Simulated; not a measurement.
MgB2 in space group P6/mmm (No. 191; Mg on 1a, B on 2d), PBE (plane waves, PAW), all energies at zero smearing, with the estimated change up to a 700 eV cutoff added, with one set of potentials and settings (totals compare only within such a set). Cell of 3 atoms (1 Mg, 2 B): -2236.027 eV.

| element | reference phase | E (eV/atom) |
|---|---|---|
| Mg | P6_3/mmc, 2 atoms in the cell | -1923.8026 |
| B | R-3m, 12 atoms in the cell | -155.9161 |

Formation energy per atom, worked out: (-2236.027 − 1×(-1923.8026) − 2×(-155.9161))/3 = -0.131 eV/atom (-13 kJ per mol of atoms), at 0 K, without zero-point energy or fitted corrections.

Measured, for comparison: ΔH_f (eV/atom) -0.32 [room temperature; 298 K; as given in Amanda Wang, Ryan Kingsbury, Matthew McDermott et al., Scientific Reports (2021), doi:10.1038/s41598-021-94550-5] against -0.13. The calculation is for a static lattice.

Symmetry was held in the PBE relaxation. The references are the lowest solids computed at this level, not always the standard phases.

Potentials: the later of the program's two PAW sets.
